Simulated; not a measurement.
# Black phosphorus

These are PBEsol-D3(BJ) (PAW) values and carry that method's errors.

Numerical settings: plane-wave cutoff 520 eV, 10×10×8 k mesh (along the axes of the cell as run), Fermi–Dirac smearing 0.01 eV, scalar-relativistic PAW data made under PBE.

Cell: relaxed at this level.

- equilibrium volume per atom: 15.85 Å³/atom
- bulk modulus: 41.3 GPa
- equilibrium lattice constant a: 3.347 Å
- lattice parameter b: 9.874 Å
- lattice parameter c: 3.836 Å
- band gap: none

Measured, for comparison: band gap 0.35 eV (temperature not stated, not corrected to a static lattice; as tabulated in Das et al. (2018), arXiv:1807.05623); equilibrium volume per atom 18.97 Å³/atom (temperature not stated, not corrected to a static lattice; as tabulated in Appalakondaiah et al. (2012), arXiv:1211.3512); bulk modulus 29.8 ± 0.7 GPa (room temperature, not corrected to a static lattice, our sources range from 29.8 to 33.3; as tabulated in Muhammad et al. (2024), arXiv:2307.07533). Computed (rounded) less measured: band gap -0.35 eV, equilibrium volume per atom -16.4 %, bulk modulus +39 % (against room or unstated temperature, where such soft solids are markedly softer).

Note: the gap of the solid is closed in this run; this level leaves the solid without a gap, although one is measured; the bulk modulus comes from volumes at which shape and atoms were relaxed.

Static lattice: no zero-point or thermal effects.

It cost very roughly 9 core-minutes of CPU time.
